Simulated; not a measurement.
Data sheet: InAs (DFT)

InAs:
```
InAs
1.0
    0.00000     3.05380     3.05380
    3.05380     0.00000     3.05380
    3.05380     3.05380     0.00000
In As
1 1
Direct
  0.00000   0.00000   0.00000
  0.25000   0.25000   0.25000
```

Space group F-43m (No. 216), zinc blende; conventional cell a = 6.1076 Å, b = 6.1076 Å, c = 6.1076 Å, α = 90.00°, β = 90.00°, γ = 90.00°.

Method: plane-wave PAW r²SCAN. Structure relaxed to zero pressure with the same functional. Other levels are named where they apply.

### Cell and energy

```json
{
  "volume_per_atom": "28.48 Å³",
  "density": "5.53 g/cm³"
}
```

### Electronic structure

```json
{
 "band_gap": "0.08 eV (direct)",
 "valence_band_maximum": "at Γ",
 "conduction_band_minimum": "at Γ",
 "HSE06 gap on the r²SCAN cell": "0.36 eV",
 "Gap with spin–orbit coupling": "none (metallic)"
}
```

### Mechanics

```json
{
  "Bulk modulus (Birch–Murnaghan fit)": "57.2 GPa",
  "Pressure derivative B′": "4.8",
  "Elastic constants (relaxed ions, GPa)": "C11 = 83.1, C12 = 45.2, C44 = 37.9",
  "mechanical_stability": "stable (all eigenvalues of C positive)",
  "hill_bulk_and_shear_moduli": "57.8 and 28.7 GPa",
  "Young's modulus": "73.9 GPa",
  "Poisson's ratio": "0.29",
  "debye_temperature_from_the_elastic_constants": "248 K"
}
```

### Charges

```json
{
 "bader_charges": "In +0.84, As -0.84 e"
}
```

Measured values beside these (the calculation is for a static lattice, so differences also hold thermal and zero-point effects unless the basis says static lattice):

| quantity | measured | r²SCAN | basis and source |
|---|---|---|---|
| gap (eV) | 0.44 | 0.08 (0.00 with spin–orbit coupling); HSE06 0.36 | E0, Γ; static lattice; as given in arXiv:2302.06325 |
| a (Å) | 6.047 | 6.108 | static lattice; 0 K; static lattice: zero-point anharmonic expansion removed; as given in Daniel Mejia-Rodriguez, S. B. Trickey, Physical review. B. (2018), arXiv:1807.09216 |
| B₀ (GPa) | 58.6 | 57.2 | static lattice; 0 K; 0 K value with the zero-point phonon effect removed; as given in Daniel Mejia-Rodriguez, S. B. Trickey, Physical review. B. (2018), arXiv:1807.09216 |
| G_Hill (GPa) | 29.5 | 28.7 | temperature not stated; as given in Cormac Toher, Corey Oses, Jose J. Plata et al., Physical Review Materials (2017), arXiv:1611.05714 |
| C11 (GPa) | 83.3 | 83.1 | temperature not stated; as given in arXiv:1811.08464 |
| C12 (GPa) | 45.0 | 45.2 | temperature not stated; as given in M. Råsander, M. A. Moram, The Journal of Chemical Physics (2015), arXiv:1505.02379 |
| C44 (GPa) | 39.6 | 37.9 | temperature not stated; as given in arXiv:1811.08464 |

The cell was relaxed with r²SCAN under the symmetry of its start. Spin–orbit coupling is left out wherever it is not named.

Potentials: the earlier of the program's two PAW sets. The files were generated under PBE; for other functionals the program regenerates the frozen cores, and for LDA and PBEsol the local potential too.
